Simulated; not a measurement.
# C4H4S: a spread of methods and bases

Aim: run C4H4S under a spread of inputs, and see what each costs and gives.

The runs use an electronic-structure code, Gaussian basis; the settings change from run to run.

## Step 1: The molecule

An earlier PBE0-D4 in a triple-zeta def2 set relaxation fixed the geometry.

9 atoms, charge 0, spin multiplicity 1.

Atoms are counted from 1 here; the program's logs count them from 0.

Bond lengths: C1–C2 1.469 Å, C1–H6 1.092 Å, C1–H7 1.091 Å, C1–H8 1.094 Å, C2–C3 1.305 Å, C2–S5 1.879 Å, C3–C4 1.345 Å, C3–S5 1.926 Å, C4–S5 1.894 Å, C4–H9 1.085 Å. Angles: C2–C1–H6 108.2°, C2–C1–H7 112.0°, C2–C1–H8 111.7°, H6–C1–H7 107.9°, H6–C1–H8 108.1°, H7–C1–H8 108.9°, C1–C2–C3 143.2°, C1–C2–S5 130.2°, C3–C2–S5 71.9°, C2–C3–C4 135.9°, C2–C3–S5 68.0°, C4–C3–S5 68.1°, C3–C4–S5 70.7°, C3–C4–H9 122.3°, S5–C4–H9 116.2°, C2–S5–C3 40.1°, C2–S5–C4 81.2°, C3–S5–C4 41.2°.

## Step 2: wB97/def2-SVP

Options: unrestricted orbitals, density fitting with def2-universal-jkfit, a point charge of 0.50 e beside it, relativity set to scalar, the search for lower states set to off.

The input, in.yaml:

```yaml
crystal:
  periodic: [false, false, false]
  atoms:
    - {symbol: C, position_ang: [-0.100690, -0.636781, -1.427918]}
    - {symbol: C, position_ang: [0.122671, -0.315820, -0.012023]}
    - {symbol: C, position_ang: [-0.461880, 0.147190, 1.059355]}
    - {symbol: C, position_ang: [-0.203372, 1.111150, 1.960736]}
    - {symbol: S, position_ang: [1.267747, 0.947299, 0.778709]}
    - {symbol: H, position_ang: [-1.007616, -1.241431, -1.501413]}
    - {symbol: H, position_ang: [0.722087, -1.215336, -1.849566]}
    - {symbol: H, position_ang: [-0.244365, 0.265868, -2.029902]}
    - {symbol: H, position_ang: [-0.006081, 0.891762, 3.004923]}
basis:
  gaussian: {orbitals: def2-SVP, fitting: {mean_field: def2-universal-jkfit}, point_charges: [{charge: 0.50, position_ang: [4.717, -0.486, 0.788]}]}
magnetization: {spin_polarized: true, initial_magnetization: 0}
hamiltonian: {xc: {name: wB97}, pseudopotentials: {relativity: scalar}}
scf: {lower_state_search: off}
```

Run with:

```sh
dft run in.yaml --threads 2 --pin off --events-out ev --progress --plain --max-ram 4352MiB
```

The log of the run (excerpt; [...] marks lines left out):

```text
Functional definition: wB97
  name "wB97"
  cite "Chai & Head-Gordon, J. Chem. Phys. 128, 084106 (2008) doi:10.1063/1.2834918"
  cite "Becke, J. Chem. Phys. 107, 8554 (1997) doi:10.1063/1.475007"
[...]
  # The coefficients of nought are those of the uniform gas.
[...]
      + integral(e_c_pw_opposite_spin*poly(b97_u_opposite, 1, cos1, cos2, cos3, cos4))
[...]
500 factors; integrals over basis functions are off by at most 2.4e-1 eV
500 factors; integrals over basis functions are off by at most 1.2e-6 eV
[...]
mean field -15063.29140181 eV, -553.5657487510 hartree, gradient 5.8e-6 eV, S^2 0.000000; 0 other end points of the search recorded, 0 dependent functions left out
reference -15063.29139391 eV, -553.5657484605 hartree; 22, 22 occupied and 72, 72 virtual orbitals, 500 factors
Total energy: -15063.29139391 eV, -553.5657484605 hartree
Relativity: scalar
Checks for a lower state left out: stability, starts, cluster_reference, orbital_swaps, neighbouring_geometries, increment
```

Wall time 3.8 s (2 threads of Arm Neoverse V1, shared host).

⟨S²⟩ 0.000.

## Step 3: wB97M-V/cc-pVTZ

This run has unrestricted orbitals, atoms shaken by 0.08 Å, the search for lower states set to full.

The input, in.yaml:

```yaml
crystal:
  periodic: [false, false, false]
  atoms:
    - {symbol: C, position_ang: [-0.176822, -0.743436, -1.379485]}
    - {symbol: C, position_ang: [0.110736, -0.348771, 0.183839]}
    - {symbol: C, position_ang: [-0.551976, 0.066445, 1.048850]}
    - {symbol: C, position_ang: [-0.180420, 1.023353, 1.897232]}
    - {symbol: S, position_ang: [1.319617, 0.889240, 0.803875]}
    - {symbol: H, position_ang: [-1.055478, -1.290115, -1.625278]}
    - {symbol: H, position_ang: [0.618536, -1.219932, -1.697051]}
    - {symbol: H, position_ang: [-0.277751, 0.264387, -2.025882]}
    - {symbol: H, position_ang: [0.075282, 0.828513, 3.029026]}
basis:
  gaussian: {orbitals: cc-pVTZ}
magnetization: {spin_polarized: true, initial_magnetization: 0}
hamiltonian: {xc: {name: wB97M-V}}
scf: {lower_state_search: full}
output: {forces: true}
```

Same command.

The log of the run (excerpt; [...] marks lines left out):

```text
Functional definition: wB97M-V
  name "wB97M-V"
  cite "Mardirossian & Head-Gordon, J. Chem. Phys. 144, 214110 (2016) doi:10.1063/1.4952647"
  cite "Becke, J. Chem. Phys. 107, 8554 (1997) doi:10.1063/1.475007"
  cite "Vydrov & Van Voorhis, J. Chem. Phys. 133, 244103 (2010) doi:10.1063/1.3521275"
  # Of w^i u^j: cxij and so on, Table III.
[...]
  gx(w, u) = 1 - cx + cx01*u + cx10*w
  gss(w, u) = css00 + css04*u^4 + css10*w + css20*w^2 + css43*w^4*u^3
  gos(w, u) = cos00 + cos10*w + (cos20 + cos21*u)*w^2 + (cos60 + cos61*u)*w^6
[...]
      + integral(e_c_pw_mod_opposite_spin*gos(b97_w_opposite, b97_u_opposite)) + vv10(b, c)
1171 factors; their error is unknown
284 factors; integrals over basis functions are off by at most 1.0e-5 eV
[...]
Total energy: -15040.65608927 eV, -552.7339163578 hartree
Atom 0 at    -0.176822    -0.743436    -1.379485 Å, force    -2.132166     5.760445     2.205666 eV/Å
Atom 1 at     0.110736    -0.348771     0.183839 Å, force     5.393958    -6.664853   -14.347493 eV/Å
Atom 2 at    -0.551976     0.066445     1.048850 Å, force    -5.478847     4.769777     9.961670 eV/Å
Atom 3 at    -0.180420     1.023353     1.897232 Å, force     0.365644     1.088804     4.125391 eV/Å
Atom 4 at     1.319617     0.889240     0.803875 Å, force    -0.607304    -0.285259    -0.058230 eV/Å
Atom 5 at    -1.055478    -1.290115    -1.625278 Å, force    -0.786114    -0.534259     0.652306 eV/Å
Atom 6 at     0.618536    -1.219932    -1.697051 Å, force     3.889831    -2.422012    -1.752506 eV/Å
Atom 7 at    -0.277751     0.264387    -2.025882 Å, force     0.359140    -2.071347     1.616085 eV/Å
Atom 8 at     0.075282     0.828513     3.029026 Å, force    -1.004140     0.358705    -2.402890 eV/Å
Dipole moment:    -0.011828    -0.282667    -0.227310 e Å
```

Run time: 59 s. Hardware: 2 threads of Arm Neoverse V1, shared host; peak memory 1.1 GiB.

Largest force 16.714 eV/Å, dipole 1.74 D, ⟨S²⟩ 0.000.

## Step 4: CAM-B3LYP/6-31G

Options: atoms shaken by 0.15 Å, D4 dispersion.

The input, in.yaml:

```yaml
crystal:
  periodic: [false, false, false]
  atoms:
    - {symbol: C, position_ang: [-0.122012, -0.705248, -1.331524]}
    - {symbol: C, position_ang: [0.137874, -0.053981, 0.031384]}
    - {symbol: C, position_ang: [-0.447716, 0.305910, 1.124117]}
    - {symbol: C, position_ang: [-0.005099, 1.189792, 1.927417]}
    - {symbol: S, position_ang: [1.403590, 0.850420, 0.616359]}
    - {symbol: H, position_ang: [-0.802798, -1.266268, -1.600152]}
    - {symbol: H, position_ang: [0.880291, -1.173542, -1.701281]}
    - {symbol: H, position_ang: [-0.287201, 0.414492, -1.825442]}
    - {symbol: H, position_ang: [-0.059784, 0.700960, 3.032393]}
basis:
  gaussian: {orbitals: 6-31G}
hamiltonian: {xc: {name: CAM-B3LYP}, dispersion: d4}
```

Launched as before.

The log of the run (excerpt; [...] marks lines left out):

```text
Functional definition: CAM-B3LYP
  name "CAM-B3LYP"
  cite "Yanai, Tew & Handy, Chem. Phys. Lett. 393, 51 (2004) doi:10.1016/j.cplett.2004.06.011"
  cite "Iikura, Tsuneda, Yanai & Hirao, J. Chem. Phys. 115, 3540 (2001) doi:10.1063/1.1383587"
  cite "Becke, Phys. Rev. A 38, 3098 (1988) doi:10.1103/PhysRevA.38.3098"
  cite "Lee, Yang & Parr, Phys. Rev. B 37, 785 (1988) doi:10.1103/PhysRevB.37.785"
  cite "Vosko, Wilk & Nusair, Can. J. Phys. 58, 1200 (1980) doi:10.1139/p80-159"
[...]
  # Exact exchange under (alpha + beta erf(omega r))/r, Becke's under what is left of 1/r.
[...]
776 factors; integrals over basis functions are off by at most 2.3e-4 eV
282 factors; integrals over basis functions are off by at most 7.4e-6 eV
[...]
mean field -15034.27040300 eV, -552.4992467156 hartree, gradient 4.9e-5 eV, S^2 0.000000; 0 other end points of the search recorded, 0 dependent functions left out
reference -15034.27050643 eV, -552.4992505166 hartree; 22, 22 occupied and 35, 35 virtual orbitals, 776 factors
Total energy: -15034.45034670 eV, -552.5058595247 hartree
```

It took 1.4 s on 2 threads of Arm Neoverse V1, shared host.

## Step 5: PBE-QIDH/cc-pVDZ

Options: unrestricted orbitals.

The input, in.yaml:

```yaml
crystal:
  periodic: [false, false, false]
  atoms:
    - {symbol: C, position_ang: [-0.100690, -0.636781, -1.427918]}
    - {symbol: C, position_ang: [0.122671, -0.315820, -0.012023]}
    - {symbol: C, position_ang: [-0.461880, 0.147190, 1.059355]}
    - {symbol: C, position_ang: [-0.203372, 1.111150, 1.960736]}
    - {symbol: S, position_ang: [1.267747, 0.947299, 0.778709]}
    - {symbol: H, position_ang: [-1.007616, -1.241431, -1.501413]}
    - {symbol: H, position_ang: [0.722087, -1.215336, -1.849566]}
    - {symbol: H, position_ang: [-0.244365, 0.265868, -2.029902]}
    - {symbol: H, position_ang: [-0.006081, 0.891762, 3.004923]}
basis:
  gaussian: {orbitals: cc-pVDZ}
magnetization: {spin_polarized: true, initial_magnetization: 0}
hamiltonian: {xc: {name: PBE-QIDH}}
output: {forces: true}
```

Launched as before.

The log of the run (excerpt; [...] marks lines left out):

```text
Functional definition: PBE-QIDH
  name "PBE-QIDH"
  cite "Brémond, Sancho-García, Pérez-Jiménez & Adamo, J. Chem. Phys. 141, 031101 (2014) doi:10.1063/1.4890314"
  cite "Perdew, Burke & Ernzerhof, Phys. Rev. Lett. 77, 3865 (1996) doi:10.1103/PhysRevLett.77.3865"
[...]
892 factors; integrals over basis functions are off by at most 1.3e-3 eV
[...]
mean field -15023.09593464 eV, -552.0885925779 hartree, gradient 7.0e-6 eV, S^2 0.000000; 2 other end points of the search recorded, 0 dependent functions left out
9 core orbitals not correlated: weight in the atoms' cores, before any rotation towards them, 1.000 or more for the frozen orbitals, at most 0.000 for the correlated occupied ones
reference -15023.09594451 eV, -552.0885929407 hartree; 13, 13 occupied and 72, 72 virtual orbitals, 892 factors
second order -20.88559507 eV of doubles, -0.00000000 eV of singles
[...]
Total energy: -15030.05780954 eV, -552.3444367614 hartree
Atom 0 at    -0.100690    -0.636781    -1.427918 Å, force    -0.023921     0.041146    -0.094366 eV/Å
Atom 1 at     0.122671    -0.315820    -0.012023 Å, force     0.284243    -0.403314    -0.444054 eV/Å
Atom 2 at    -0.461880     0.147190     1.059355 Å, force    -0.609760    -0.211046     0.257293 eV/Å
Atom 3 at    -0.203372     1.111150     1.960736 Å, force    -0.108542     0.515840     0.259803 eV/Å
Atom 4 at     1.267747     0.947299     0.778709 Å, force     0.418720     0.182362    -0.070517 eV/Å
Atom 5 at    -1.007616    -1.241431    -1.501413 Å, force    -0.122993    -0.084010     0.007070 eV/Å
Atom 6 at     0.722087    -1.215336    -1.849566 Å, force     0.120520    -0.083158    -0.047521 eV/Å
Atom 7 at    -0.244365     0.265868    -2.029902 Å, force    -0.016663     0.121154    -0.072891 eV/Å
Atom 8 at    -0.006081     0.891762     3.004923 Å, force     0.058397    -0.078974     0.205184 eV/Å
Dipole moment:    -0.014470    -0.282049    -0.263112 e Å
```

Wall time 11 s (2 threads of Arm Neoverse V1, shared host).

Largest force 0.695 eV/Å, dipole 1.85 D, ⟨S²⟩ 0.000.

## Step 6: B2PLYP/def2-mTZVP

Set apart from the defaults: charge +1, multiplicity 2, high accuracy.

in.yaml: that of step 5 with these lines changed.

```diff
@@ -13,5 +13,6 @@
 basis:
-  gaussian: {orbitals: cc-pVDZ}
-magnetization: {spin_polarized: true, initial_magnetization: 0}
-hamiltonian: {xc: {name: PBE-QIDH}}
-output: {forces: true}
+  gaussian: {orbitals: def2-mTZVP}
+total_charge: 1
+magnetization: {spin_polarized: true, initial_magnetization: 1}
+hamiltonian: {xc: {name: B2PLYP}}
+accuracy: high
```

The command is unchanged.

The log of the run (excerpt; [...] marks lines left out):

```text
Functional definition: B2PLYP
  name "B2PLYP"
  cite "Grimme, J. Chem. Phys. 124, 034108 (2006) doi:10.1063/1.2148954"
  cite "Becke, Phys. Rev. A 38, 3098 (1988) doi:10.1103/PhysRevA.38.3098"
  cite "Lee, Yang & Parr, Phys. Rev. B 37, 785 (1988) doi:10.1103/PhysRevB.37.785"
[...]
2317 factors; integrals over basis functions are off by at most 4.0e-9 eV
[...]
mean field -15022.10425898 eV, -552.0521491694 hartree, gradient 4.7e-8 eV, S^2 0.866651; 4 other end points of the search recorded, 0 dependent functions left out
9 core orbitals not correlated: weight in the atoms' cores, before any rotation towards them, 1.000 or more for the frozen orbitals, at most 0.000 for the correlated occupied ones
reference -15022.10428546 eV, -552.0521501425 hartree; 13, 12 occupied and 88, 89 virtual orbitals, 2317 factors
second order -21.25286893 eV of doubles, -0.00000000 eV of singles
Total energy: -15027.84256007 eV, -552.2630278449 hartree
```

It took 14 s on 2 threads of Arm Neoverse V1, shared host; peak memory 0.58 GiB.

⟨S²⟩ 0.867. The spin excess of 0.12 shows a contaminated determinant.

(Part 1 of 2 ends here.)
